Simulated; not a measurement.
**Question.** Pd (fcc (Cu type), Fm-3m) is relaxed with the unnamed program at the LDA level (PAW). What lattice parameters of the conventional cell result?

**Answer.** a = 3.839 Å.

Measured, for comparison: a (Å) 3.876 [static lattice; 0 K; as given in Daniel Mejia-Rodriguez, S. B. Trickey, Physical review. B. (2018), arXiv:1807.09216] against 3.839. The calculation is for a static lattice.

The cell was relaxed with LDA under the symmetry of its start. The run is not spin-polarised.

Potentials: the later of the program's two PAW sets.
